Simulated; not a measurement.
Data sheet: CuAu (DFT)

CuAu:
```cif
data_AuCu
_chemical_formula_sum 'Au1 Cu1'
_space_group_name_H-M_alt 'P 1'
_space_group_IT_number 1
_cell_length_a 2.87931
_cell_length_b 2.87931
_cell_length_c 3.50387
_cell_angle_alpha 90.000
_cell_angle_beta 90.000
_cell_angle_gamma 90.000
loop_
_space_group_symop_operation_xyz
  'x, y, z'
loop_
_atom_site_label
_atom_site_type_symbol
_atom_site_fract_x
_atom_site_fract_y
_atom_site_fract_z
_atom_site_occupancy
Au1 Au 0.00000 0.00000 0.00000 1
Cu1 Cu 0.50000 0.50000 0.50000 1
```

Space group P4/mmm (No. 123), L1₀ or tetragonal B2; conventional cell a = 2.879 Å, b = 2.879 Å, c = 3.504 Å, α = 90.00°, β = 90.00°, γ = 90.00°.

Method: r²SCAN in a plane-wave PAW code. Geometry: relaxed at this level of theory. Other levels are named where they apply.

**Cell and energy**

* **Volume per atom**: 14.52 Å³
* **Density**: 14.89 g/cm³
* **Formation energy from the elements (no fitted shifts)**: -5.6 kJ/mol of atoms

**Electronic structure**

- Electronic character: metallic (no gap)
- Density of states at the Fermi level: 0.28 states/eV per atom (mean over ±0.08 eV)
- Gap with spin–orbit coupling: none (metallic)

**Mechanics**

- Bulk modulus (Birch–Murnaghan fit) = 158 GPa
- Pressure derivative B′ = 5.4

**Charges**

Bader charges: Au -0.36, Cu +0.36 e

Measured values beside these (the calculation is for a static lattice, so differences also hold thermal and zero-point effects unless the basis says static lattice):

| quantity | measured | r²SCAN | basis and source |
|---|---|---|---|
| a (Å) | 2.800 | 2.879 | temperature not stated; as given in Niraj K. Nepal, Santosh Adhikari, Jefferson E. Bates et al., Physical review. B. (2019), arXiv:1905.09348 |
| c (Å) | 3.670 | 3.504 | temperature not stated; as given in arXiv:1607.02532 |
| ΔH_f (eV/atom) | -0.09 | -0.06 | room temperature; 320 K; as given in Niraj K. Nepal, Santosh Adhikari, Jefferson E. Bates et al., Physical review. B. (2019), arXiv:1905.09348 |

Its axis ratio c/a = 1.22 departs by over 6 % from that of the usual cell of this phase: another minimum, or an error of the functional. The r²SCAN relaxation kept the symmetry of its start; its stability against distortions is not shown here. No spin polarisation was allowed. Axis ratios of metals converge slowly with the k-mesh, so a and c are less sure than the volume. The references are the lowest solids computed at this level, not always the standard phases. Scalar-relativistic: spin–orbit coupling is off unless named, which matters more the heavier the elements.

Potentials: the later of the program's two PAW sets.
